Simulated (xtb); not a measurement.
xtb input (GFN-FF):

```bash
xtb mol.xyz --gfnff --opt tight --chrg 0 --uhf 0
```
mol.xyz:
```
2

Cl    -0.00000000    -0.00000000    -1.00677069
Cl     0.00000000     0.00000000     1.00677069
```

Output:

```
-----------------------------------------------------------
     |                   =====================                   |
     |                           x T B                           |
     |                   =====================                   |
     |                         S. Grimme                         |
     |          Mulliken Center for Theoretical Chemistry        |
     |                    University of Bonn                     |
      -----------------------------------------------------------

   xtb is free software: you can redistribute it and/or modify it under
   the terms of the GNU Lesser General Public License as published by
   the Free Software Foundation, either version 3 of the License, or
   (at your option) any later version.

   xtb is distributed in the hope that it will be useful,
   but WITHOUT ANY WARRANTY; without even the implied warranty of
   MERCHANTABILITY or FITNESS FOR A PARTICULAR PURPOSE.  See the
   GNU Lesser General Public License for more details.

   Cite this work as:
   * C. Bannwarth, E. Caldeweyher, S. Ehlert, A. Hansen, P. Pracht,
     J. Seibert, S. Spicher, S. Grimme, WIREs Comput. Mol. Sci., 2020, 11,
     e01493. DOI: 10.1002/wcms.1493

   for GFN2-xTB:
   * C. Bannwarth, S. Ehlert and S. Grimme., J. Chem. Theory Comput., 2019,
     15, 1652-1671. DOI: 10.1021/acs.jctc.8b01176
   for GFN1-xTB:
   * S. Grimme, C. Bannwarth, P. Shushkov, J. Chem. Theory Comput., 2017,
     13, 1989-2009. DOI: 10.1021/acs.jctc.7b00118
   for GFN0-xTB:
   * P. Pracht, E. Caldeweyher, S. Ehlert, S. Grimme, ChemRxiv, 2019, preprint.
     DOI: 10.26434/chemrxiv.8326202.v1
   for GFN-FF:
   * S. Spicher and S. Grimme, Angew. Chem. Int. Ed., 2020, 59, 15665-15673.
     DOI: 10.1002/anie.202004239

   for ALPB and GBSA implicit solvation:
   * S. Ehlert, M. Stahn, S. Spicher, S. Grimme, J. Chem. Theory Comput.,
     2021, 17, 4250-4261. DOI: 10.1021/acs.jctc.1c00471

   for ddCOSMO and CPCM-X implicit solvation:
   * M. Stahn, S. Ehlert, S. Grimme, J. Phys. Chem. A,
     2023, XX, XXXX-XXXX. DOI: 10.1021/acs.jpca.3c04382

   for DFT-D4:
   * E. Caldeweyher, C. Bannwarth and S. Grimme, J. Chem. Phys., 2017,
     147, 034112. DOI: 10.1063/1.4993215
   * E. Caldeweyher, S. Ehlert, A. Hansen, H. Neugebauer, S. Spicher,
     C. Bannwarth and S. Grimme, J. Chem. Phys., 2019, 150, 154122.
     DOI: 10.1063/1.5090222
   * E. Caldeweyher, J.-M. Mewes, S. Ehlert and S. Grimme, Phys. Chem. Chem. Phys.
     2020, 22, 8499-8512. DOI: 10.1039/D0CP00502A

   for sTDA-xTB:
   * S. Grimme and C. Bannwarth, J. Chem. Phys., 2016, 145, 054103.
     DOI: 10.1063/1.4959605

   in the mass-spec context:
   * V. Asgeirsson, C. Bauer and S. Grimme, Chem. Sci., 2017, 8, 4879.
[...]

........................................................................
.............................. CYCLE    4 ..............................
........................................................................
     iter. time                 ...        0 min,  0.000 sec
 * total energy  :    -0.0460702 Eh     change       -0.5113425E-06 Eh
   gradient norm :     0.0001824 Eh/α   predicted    -0.5979613E-06 (  16.94%)
   displ. norm   :     0.0012585 α      lambda       -0.1546496E-06
   maximum displ.:     0.0012585 α      in ANC's #1, #1, #1, ...

   *** GEOMETRY OPTIMIZATION CONVERGED AFTER 4 ITERATIONS ***

------------------------------------------------------------------------
 total energy gain   :        -0.0002997 Eh       -0.1880 kcal/mol
 total RMSD          :         0.0452219 a0        0.0239 Å
 total power (kW/mol):        -0.1966921 (step) -900.6088 (real)
------------------------------------------------------------------------

 ANCopt (total)                0 d,  0 h,  0 min,  0.001 sec
 optimizer setup                ...        0 min,  0.000 sec ( 11.801%)
 model hessian                  ...        0 min,  0.000 sec (  1.871%)
 ANC generation                 ...        0 min,  0.000 sec ( 10.670%)
 coordinate transformation      ...        0 min,  0.000 sec (  1.982%)
 single point calculation       ...        0 min,  0.000 sec ( 30.234%)
 optimization log               ...        0 min,  0.000 sec ( 11.178%)
 hessian update                 ...        0 min,  0.000 sec (  0.961%)
 rational function              ...        0 min,  0.000 sec ( 10.677%)

================
 final structure:
================
2
 xtb: 6.7.1 (edcfbbe)
Cl           0.00000000000000        0.00000000000000       -1.03070106440475
Cl           0.00000000000000       -0.00000000000000        1.03070106440475
Note: The following floating-point exceptions are signalling: IEEE_UNDERFLOW_FLAG IEEE_DENORMAL
normal termination of xtb

 Bond Distances (Angstroems)
 ---------------------------
Cl1-Cl2=2.0614       Cl2-Cl1=2.0614
 Cl Cl Rav=2.0614 sigma=0.0000  Rmin=2.0614  Rmax=2.0614     1

 selected bond angles (degree)
 --------------------

 selected dihedral angles (degree)
 ---------------------------------

           -------------------------------------------------
          |                Final Singlepoint                |
           -------------------------------------------------
         :::::::::::::::::::::::::::::::::::::::::::::::::::::
         ::                     SUMMARY                     ::
         :::::::::::::::::::::::::::::::::::::::::::::::::::::
         :: total energy              -0.046070234717 Eh    ::
         :: gradient norm              0.000182418866 Eh/a0 ::
         ::.................................................::
         :: bond energy               -0.047592608432 Eh    ::
         :: angle energy               0.000000000000 Eh    ::
         :: torsion energy             0.000000000000 Eh    ::
         :: repulsion energy           0.002018907364 Eh    ::
         :: electrostat energy         0.000000000000 Eh    ::
         :: dispersion energy         -0.000496533649 Eh    ::
         :: HB energy                  0.000000000000 Eh    ::
         :: XB energy                  0.000000000000 Eh    ::
         :: bonded atm energy          0.000000000000 Eh    ::
         :: external energy            0.000000000000 Eh    ::
         :: add. restraining           0.000000000000 Eh    ::
         :: total charge               0.000000000000 e     ::
         :::::::::::::::::::::::::::::::::::::::::::::::::::::

           -------------------------------------------------
          |                Property Printout                |
           -------------------------------------------------

molecular dipole:
                 x           y           z       tot (Debye)
 q only:        0.000       0.000       0.000       0.000
           -------------------------------------------------
          |                Geometry Summary                 |
           -------------------------------------------------

      molecular mass/u    :       70.9058752
   center of mass at/Å    :        0.0000000      -0.0000000       0.0000000
  moments of inertia/u·Å² :        0.5381618E-49   0.7532649E+02   0.7532649E+02
rotational constants/cm⁻¹ :        0.3132447E+51   0.2237942E+00   0.2237942E+00

 * 1 selected distances

     #   Z          #   Z                                           value/Å
     0   0          0   0                                         0.0000000 (max)

 * 0 distinct bonds (by element types)

   Z      Z             #   av. dist./Å        max./Å        min./Å

optimized geometry written to: xtbopt.xyz

           -------------------------------------------------
          | TOTAL ENERGY               -0.046070234717 Eh   |
          | GRADIENT NORM               0.000182418866 Eh/α |
           -------------------------------------------------
########################################################################
[WARNING] Runtime exception occurred
-1- gfnff_setup: Could not read topology file.
########################################################################

------------------------------------------------------------------------
------------------------------------------------------------------------
 total:
 SCF:
 ANC optimizer:
```
